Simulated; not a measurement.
# BSi2H (triplet): PBE, r2SCAN, PBE0, B3LYP over vertical spin and charge gaps and displaced geometries, cc-pVDZ, part 2 of 3

Gaussian basis; cc-pVDZ, all electrons in the functionals. Earlier steps stand in the parts before.

## Step 12: r2SCAN, charge 1, doublet

The input, in.yaml:

```yaml
crystal:
  periodic: [false, false, false]
  atoms:
    - {symbol: Si, position_ang: [0.000000, -0.017428, 1.960295]}
    - {symbol: B, position_ang: [0.000000, -0.059434, 0.052180]}
    - {symbol: Si, position_ang: [0.000000, 0.091418, -1.905934]}
    - {symbol: H, position_ang: [0.000000, -1.424182, -2.074406]}
basis:
  gaussian: {orbitals: cc-pVDZ}
total_charge: 1
magnetization: {spin_polarized: true, initial_magnetization: 1}
hamiltonian: {xc: {name: r2SCAN}}
```

Command:

```console
> dft run in.yaml --threads 1 --pin off --events-out ev --progress --plain --max-ram 2393MiB
```

Output, shortened:

```text
Functional definition: r2SCAN
  name "r2SCAN"
  cite "Furness, Kaplan, Ning, Perdew & Sun, J. Phys. Chem. Lett. 11, 8208 (2020) doi:10.1021/acs.jpclett.0c02405"
  cite "Furness, Kaplan, Ning, Perdew & Sun, J. Phys. Chem. Lett. 11, 9248 (2020) doi:10.1021/acs.jpclett.0c03077"
  parent r2scan
[...]
688 factors; their error is unknown
[...]
mean field -16432.35835509 eV, -603.8780312972 hartree, gradient 7.8e-6 eV, S^2 1.407264; 17 other end points of the search recorded, 0 dependent functions left out
reference -16432.35836620 eV, -603.8780317052 hartree; 17, 16 occupied and 38, 39 virtual orbitals, 688 factors
Total energy: -16432.35836620 eV, -603.8780317052 hartree
```

It took 51 s on 1 thread of Arm Neoverse V2, shared host.

From the report: ⟨S²⟩ of the determinant 1.407 (pure doublet: 0.75). The determinant of r2SCAN (⟨S²⟩ 1.41) is far from a pure spin state, so its energy mixes those of several spin states; that is harmless only where they are near-degenerate.

From charge 0, triplet: +183.5 kcal/mol.

## Step 13: r2SCAN, charge 1, quartet

in.yaml: that of step 12 with these lines changed.

```diff
@@ -10,3 +10,3 @@
 total_charge: 1
-magnetization: {spin_polarized: true, initial_magnetization: 1}
+magnetization: {spin_polarized: true, initial_magnetization: 3}
 hamiltonian: {xc: {name: r2SCAN}}
```

Launched as before.

Output, shortened:

```text
Functional definition: r2SCAN
  name "r2SCAN"
  cite "Furness, Kaplan, Ning, Perdew & Sun, J. Phys. Chem. Lett. 11, 8208 (2020) doi:10.1021/acs.jpclett.0c02405"
  cite "Furness, Kaplan, Ning, Perdew & Sun, J. Phys. Chem. Lett. 11, 9248 (2020) doi:10.1021/acs.jpclett.0c03077"
  parent r2scan
[...]
688 factors; their error is unknown
[...]
mean field -16432.13832196 eV, -603.8699452285 hartree, gradient 1.2e-5 eV, S^2 3.758501; 11 other end points of the search recorded, 0 dependent functions left out
reference -16432.13833317 eV, -603.8699456408 hartree; 18, 15 occupied and 37, 40 virtual orbitals, 688 factors
Total energy: -16432.13833317 eV, -603.8699456408 hartree
```

Run time: 21 s. Hardware: 1 thread of Arm Neoverse V2, shared host.

From the report: ⟨S²⟩ of the determinant 3.759 (pure quartet: 3.75).

From charge 0, triplet: +188.6 kcal/mol.

## Step 14: r2SCAN, displaced geometry v1

The input, in.yaml:

```yaml
crystal:
  periodic: [false, false, false]
  atoms:
    - {symbol: Si, position_ang: [-0.018512, -0.032402, 1.984634]}
    - {symbol: B, position_ang: [-0.019345, -0.090550, 0.065366]}
    - {symbol: Si, position_ang: [0.028619, 0.119612, -1.935362]}
    - {symbol: H, position_ang: [-0.074158, -1.458803, -2.074031]}
basis:
  gaussian: {orbitals: cc-pVDZ}
magnetization: {spin_polarized: true, initial_magnetization: 2}
hamiltonian: {xc: {name: r2SCAN}}
```

Same command.

Output, shortened:

```text
Functional definition: r2SCAN
  name "r2SCAN"
  cite "Furness, Kaplan, Ning, Perdew & Sun, J. Phys. Chem. Lett. 11, 8208 (2020) doi:10.1021/acs.jpclett.0c02405"
  cite "Furness, Kaplan, Ning, Perdew & Sun, J. Phys. Chem. Lett. 11, 9248 (2020) doi:10.1021/acs.jpclett.0c03077"
  parent r2scan
[...]
688 factors; their error is unknown
[...]
mean field -16440.28268557 eV, -604.1692450709 hartree, gradient 7.7e-6 eV, S^2 2.077647; 8 other end points of the search recorded, 0 dependent functions left out
reference -16440.28269608 eV, -604.1692454572 hartree; 18, 16 occupied and 37, 39 virtual orbitals, 688 factors
Total energy: -16440.28269608 eV, -604.1692454572 hartree
```

It took 21 s on 1 thread of Arm Neoverse V2, shared host.

From the report: ⟨S²⟩ of the determinant 2.078 (pure triplet: 2.00).

From charge 0, triplet: +0.8 kcal/mol.

## Step 15: r2SCAN, displaced geometry v2

The input, in.yaml:

```yaml
crystal:
  periodic: [false, false, false]
  atoms:
    - {symbol: Si, position_ang: [0.062749, -0.007649, 1.956721]}
    - {symbol: B, position_ang: [-0.102125, -0.041281, 0.060200]}
    - {symbol: Si, position_ang: [-0.025505, 0.077147, -1.906095]}
    - {symbol: H, position_ang: [0.057604, -1.493723, -2.056353]}
basis:
  gaussian: {orbitals: cc-pVDZ}
magnetization: {spin_polarized: true, initial_magnetization: 2}
hamiltonian: {xc: {name: r2SCAN}}
```

Same command.

Output, shortened:

```text
Functional definition: r2SCAN
  name "r2SCAN"
  cite "Furness, Kaplan, Ning, Perdew & Sun, J. Phys. Chem. Lett. 11, 8208 (2020) doi:10.1021/acs.jpclett.0c02405"
  cite "Furness, Kaplan, Ning, Perdew & Sun, J. Phys. Chem. Lett. 11, 9248 (2020) doi:10.1021/acs.jpclett.0c03077"
  parent r2scan
[...]
688 factors; their error is unknown
[...]
mean field -16440.30093235 eV, -604.1699156275 hartree, gradient 1.5e-5 eV, S^2 2.120407; 8 other end points of the search recorded, 0 dependent functions left out
reference -16440.30094284 eV, -604.1699160130 hartree; 18, 16 occupied and 37, 39 virtual orbitals, 688 factors
Total energy: -16440.30094284 eV, -604.1699160130 hartree
```

Wall time 18 s (1 thread of Arm Neoverse V2, shared host).

From the report: ⟨S²⟩ of the determinant 2.120 (pure triplet: 2.00).

From charge 0, triplet: +0.3 kcal/mol.

## Step 16: PBE0, charge 0, triplet

The input, in.yaml:

```yaml
crystal:
  periodic: [false, false, false]
  atoms:
    - {symbol: Si, position_ang: [0.000000, -0.017428, 1.960295]}
    - {symbol: B, position_ang: [0.000000, -0.059434, 0.052180]}
    - {symbol: Si, position_ang: [0.000000, 0.091418, -1.905934]}
    - {symbol: H, position_ang: [0.000000, -1.424182, -2.074406]}
basis:
  gaussian: {orbitals: cc-pVDZ}
magnetization: {spin_polarized: true, initial_magnetization: 2}
hamiltonian: {xc: {name: PBE0}}
output: {forces: true, orbitals: {seedname: orbitals}}
```

Launched as before.

Output:

```text
Functional definition: PBE0
  name "PBE0"
  cite "Adamo & Barone, J. Chem. Phys. 110, 6158 (1999) doi:10.1063/1.478522"
  cite "Perdew, Burke & Ernzerhof, Phys. Rev. Lett. 77, 3865 (1996) doi:10.1103/PhysRevLett.77.3865"
  parent pbe
  parameter a = 0.25
  parameter kappa = 0.804
  parameter beta = 0.06672455060314922
  exchange = (1 - a)*pbe_x(kappa = kappa, mu = beta*pi^2/3) + a*exact_x
  correlation = pbe_c(beta = beta)
546 factors; integrals over basis functions are off by at most 1.2e-3 eV
mean field evaluation 1: about -16432.5317 eV, gradient 1.6e1 eV
mean field evaluation 2: about -16430.2941 eV, gradient 2.2e1 eV
mean field evaluation 4: about -16434.6521 eV, gradient 1.2e0 eV
mean field evaluation 8: about -16434.7305 eV, gradient 1.0e-1 eV
mean field evaluation 16: about -16434.7313 eV, gradient 2.4e-3 eV
mean field evaluation 32: about -16434.4656 eV, gradient 2.1e0 eV
mean field -16434.73127791 eV, -603.9652346022 hartree, gradient 4.0e-8 eV, S^2 2.007722; 5 other end points of the search recorded, 0 dependent functions left out
the calculation of the forces begins
reference -16434.73130247 eV, -603.9652355049 hartree; 18, 16 occupied and 37, 39 virtual orbitals, 546 factors
Total energy: -16434.73130247 eV, -603.9652355049 hartree
Atom 0 at     0.000000    -0.017428     1.960295 Å, force     0.000000     0.007652     0.289917 eV/Å
Atom 1 at     0.000000    -0.059434     0.052180 Å, force     0.000000    -0.017709    -0.077088 eV/Å
Atom 2 at     0.000000     0.091418    -1.905934 Å, force    -0.000000     0.227875    -0.178829 eV/Å
Atom 3 at     0.000000    -1.424182    -2.074406 Å, force     0.000000    -0.217818    -0.034001 eV/Å
Dipole moment:     0.000000    -0.047563     0.059444 e Å
```

It took 7.5 s on 1 thread of Arm Neoverse V2, shared host.

From the report: ⟨S²⟩ of the determinant 2.008 (pure triplet: 2.00).

Orbitals, density, ELF and potential are computed afterwards from the orbital file.

Frontier orbitals at PBE0/cc-pVDZ (alpha spin), with the share of their density that lies nearest to each atom:

| orbital | energy (eV) | lies on |
| --- | --- | --- |
| HOMO | -6.10 | Si1 45 %; Si3 29 %; B2 19 % |
| LUMO | -3.48 | Si1, Si3 about 43 % each; H4 8 %; B2 7 % |

ELF in a plane through or near 4 of the atoms.

Ten even steps from ' ' (0.00) to '@' (1.00):
```
                                                        
                                                        
                                      ..::::::..        
              ::====..            ..::--==++++==::      
            --##%%%%==..      ....::--++**######++::    
          ==%%@@@@@@@@++    ..::----++##%%@@@@@@%%**--  
          ++%%@@@@@@@@##....----++++**##%%@@@@@@@@%%++  
          ++%%@@@@@@@@##--==++++##%%**....==%%@@@@@@##::
          --##@@@@@@@@**++##++==##@@++--**::==@@@@@@##::
          ::++@@@@@@##++##%%--..++@@==++**++::@@@@@@%%::
        ..::==####..--..##@@==##::%%##::==..++@@@@@@##::
        ..==**##++--**====@@++  ::%%%%--..==%%@@@@%%**..
      ..--**%%%%====##**==@@%%--++%%%%****%%@@@@@@##++  
      ..==%%@@@@%%::--..**##**====++**++**##%%%%##==::  
      ..==@@@@@@@@%%**####**==--::--======******==::    
        --%%@@@@@@@@@@@@##==........::::::::::::..      
        ..##@@@@@@@@@@@@**--..      ........            
          ==##@@@@@@@@%%++::                            
            ..++######++::..                            
              ..::----::                                
```
The map spans 10.1 Å across and 6.7 Å up, centred on the molecule. Atoms in the plane (x, y in Å): Si1 (2.5, 0.2), B2 (0.6, -0.2), Si3 (-1.3, -0.7), H4 (-1.8, 0.7).

On the surface of density 0.002 e/bohr³ the electrostatic potential runs from -0.62 to 1.85 V.

The spin density lies nearest to Si1 45 %; B2 43 %; Si3 9 %.

## Step 17: PBE0, charge 0, singlet

in.yaml: that of step 16 with these lines changed.

```diff
@@ -9,3 +9,3 @@
   gaussian: {orbitals: cc-pVDZ}
-magnetization: {spin_polarized: true, initial_magnetization: 2}
+magnetization: {spin_polarized: true, initial_magnetization: 0}
 hamiltonian: {xc: {name: PBE0}}
```

Launched as before.

Output:

```text
Functional definition: PBE0
  name "PBE0"
  cite "Adamo & Barone, J. Chem. Phys. 110, 6158 (1999) doi:10.1063/1.478522"
  cite "Perdew, Burke & Ernzerhof, Phys. Rev. Lett. 77, 3865 (1996) doi:10.1103/PhysRevLett.77.3865"
  parent pbe
  parameter a = 0.25
  parameter kappa = 0.804
  parameter beta = 0.06672455060314922
  exchange = (1 - a)*pbe_x(kappa = kappa, mu = beta*pi^2/3) + a*exact_x
  correlation = pbe_c(beta = beta)
546 factors; integrals over basis functions are off by at most 1.2e-3 eV
mean field evaluation 1: about -16431.4251 eV, gradient 2.0e1 eV
mean field evaluation 2: about -16424.2721 eV, gradient 3.2e1 eV
mean field evaluation 4: about -16433.9304 eV, gradient 7.3e0 eV
mean field evaluation 8: about -16434.5892 eV, gradient 2.4e-1 eV
mean field evaluation 16: about -16434.5908 eV, gradient 7.6e-4 eV
mean field evaluation 32: about -16434.7416 eV, gradient 5.3e-2 eV
mean field evaluation 64: about -16434.6186 eV, gradient 1.2e-1 eV
mean field evaluation 96: about -16434.6287 eV, gradient 5.4e-6 eV
mean field evaluation 128: about -16434.6286 eV, gradient 1.2e-2 eV
mean field evaluation 160: about -16434.5737 eV, gradient 1.6e-2 eV
mean field evaluation 192: about -16434.3662 eV, gradient 2.2e0 eV
mean field -16434.74173725 eV, -603.9656189758 hartree, gradient 7.4e-7 eV, S^2 0.803037; 13 other end points of the search recorded, 0 dependent functions left out
the calculation of the forces begins
reference -16434.74176123 eV, -603.9656198572 hartree; 17, 17 occupied and 38, 38 virtual orbitals, 546 factors
Total energy: -16434.74176123 eV, -603.9656198572 hartree
Atom 0 at     0.000000    -0.017428     1.960295 Å, force     0.000000    -0.037478     0.118571 eV/Å
Atom 1 at     0.000000    -0.059434     0.052180 Å, force    -0.000000     0.232957    -0.713360 eV/Å
Atom 2 at     0.000000     0.091418    -1.905934 Å, force    -0.000000    -0.063397     0.752352 eV/Å
Atom 3 at     0.000000    -1.424182    -2.074406 Å, force     0.000000    -0.132082    -0.157563 eV/Å
Dipole moment:    -0.000000    -0.008977     0.088704 e Å
```

Run time: 22 s. Hardware: 1 thread of Arm Neoverse V2, shared host.

From the report: ⟨S²⟩ of the determinant 0.803 (pure singlet: 0.00). The determinant of PBE0 (⟨S²⟩ 0.80) is far from a pure spin state, so its energy mixes those of several spin states; that is harmless only where they are near-degenerate.

From charge 0, triplet: -0.2 kcal/mol.

## Step 18: PBE0, charge 0, quintet

in.yaml: that of step 17 with these lines changed.

```diff
@@ -9,3 +9,3 @@
   gaussian: {orbitals: cc-pVDZ}
-magnetization: {spin_polarized: true, initial_magnetization: 0}
+magnetization: {spin_polarized: true, initial_magnetization: 4}
 hamiltonian: {xc: {name: PBE0}}
```

The command is unchanged.

Output:

```text
Functional definition: PBE0
  name "PBE0"
  cite "Adamo & Barone, J. Chem. Phys. 110, 6158 (1999) doi:10.1063/1.478522"
  cite "Perdew, Burke & Ernzerhof, Phys. Rev. Lett. 77, 3865 (1996) doi:10.1103/PhysRevLett.77.3865"
  parent pbe
  parameter a = 0.25
  parameter kappa = 0.804
  parameter beta = 0.06672455060314922
  exchange = (1 - a)*pbe_x(kappa = kappa, mu = beta*pi^2/3) + a*exact_x
  correlation = pbe_c(beta = beta)
546 factors; integrals over basis functions are off by at most 1.2e-3 eV
mean field evaluation 1: about -16432.1463 eV, gradient 1.3e1 eV
mean field evaluation 2: about -16429.9482 eV, gradient 2.0e1 eV
mean field evaluation 4: about -16433.6303 eV, gradient 2.1e0 eV
mean field evaluation 8: about -16433.7527 eV, gradient 3.6e-1 eV
mean field evaluation 16: about -16433.7608 eV, gradient 6.9e-3 eV
mean field evaluation 32: about -16433.6955 eV, gradient 2.1e0 eV
mean field -16433.76080531 eV, -603.9295703920 hartree, gradient 4.3e-5 eV, S^2 6.008103; 4 other end points of the search recorded, 0 dependent functions left out
the calculation of the forces begins
reference -16433.76083153 eV, -603.9295713556 hartree; 19, 15 occupied and 36, 40 virtual orbitals, 546 factors
Total energy: -16433.76083153 eV, -603.9295713556 hartree
Atom 0 at     0.000000    -0.017428     1.960295 Å, force    -0.000000    -0.083973     0.264740 eV/Å
Atom 1 at     0.000000    -0.059434     0.052180 Å, force     0.000000     0.619874     0.277096 eV/Å
Atom 2 at     0.000000     0.091418    -1.905934 Å, force    -0.000000    -0.587649     0.085652 eV/Å
Atom 3 at     0.000000    -1.424182    -2.074406 Å, force     0.000000     0.051748    -0.627488 eV/Å
Dipole moment:     0.000000     0.043122    -0.170346 e Å
```

It took 3.4 s on 1 thread of Arm Neoverse V2, shared host.

From the report: ⟨S²⟩ of the determinant 6.008 (pure quintet: 6.00).

From charge 0, triplet: +22.4 kcal/mol.

## Step 19: PBE0, charge 1, doublet

in.yaml: that of step 18 with these lines changed.

```diff
@@ -9,4 +9,5 @@
   gaussian: {orbitals: cc-pVDZ}
-magnetization: {spin_polarized: true, initial_magnetization: 4}
+total_charge: 1
+magnetization: {spin_polarized: true, initial_magnetization: 1}
 hamiltonian: {xc: {name: PBE0}}
-output: {forces: true, orbitals: {seedname: orbitals}}
+output: {orbitals: {seedname: orbitals}}
```

Same command.

Output, shortened:

```text
Functional definition: PBE0
  name "PBE0"
  cite "Adamo & Barone, J. Chem. Phys. 110, 6158 (1999) doi:10.1063/1.478522"
  cite "Perdew, Burke & Ernzerhof, Phys. Rev. Lett. 77, 3865 (1996) doi:10.1103/PhysRevLett.77.3865"
  parent pbe
[...]
546 factors; integrals over basis functions are off by at most 1.2e-3 eV
[...]
mean field -16426.77914232 eV, -603.6729990094 hartree, gradient 2.4e-6 eV, S^2 1.298904; 13 other end points of the search recorded, 0 dependent functions left out
reference -16426.77916604 eV, -603.6729998811 hartree; 17, 16 occupied and 38, 39 virtual orbitals, 546 factors
Total energy: -16426.77916604 eV, -603.6729998811 hartree
```

Run time: 20 s. Hardware: 1 thread of Arm Neoverse V2, shared host.

From the report: ⟨S²⟩ of the determinant 1.299 (pure doublet: 0.75). The determinant of PBE0 (⟨S²⟩ 1.30) is far from a pure spin state, so its energy mixes those of several spin states; that is harmless only where they are near-degenerate.

From charge 0, triplet: +183.4 kcal/mol.

## Step 20: PBE0, charge 1, quartet

in.yaml: that of step 19 with these lines changed.

```diff
@@ -10,3 +10,3 @@
 total_charge: 1
-magnetization: {spin_polarized: true, initial_magnetization: 1}
+magnetization: {spin_polarized: true, initial_magnetization: 3}
 hamiltonian: {xc: {name: PBE0}}
```

Launched as before.

Output, shortened:

```text
Functional definition: PBE0
  name "PBE0"
  cite "Adamo & Barone, J. Chem. Phys. 110, 6158 (1999) doi:10.1063/1.478522"
  cite "Perdew, Burke & Ernzerhof, Phys. Rev. Lett. 77, 3865 (1996) doi:10.1103/PhysRevLett.77.3865"
  parent pbe
[...]
546 factors; integrals over basis functions are off by at most 1.2e-3 eV
[...]
mean field -16426.51109117 eV, -603.6631483112 hartree, gradient 2.7e-5 eV, S^2 3.756351; 5 other end points of the search recorded, 0 dependent functions left out
reference -16426.51111553 eV, -603.6631492065 hartree; 18, 15 occupied and 37, 40 virtual orbitals, 546 factors
Total energy: -16426.51111553 eV, -603.6631492065 hartree
```

It took 3.6 s on 1 thread of Arm Neoverse V2, shared host.

From the report: ⟨S²⟩ of the determinant 3.756 (pure quartet: 3.75).

From charge 0, triplet: +189.6 kcal/mol.

(Continued in part 3 of 3.)
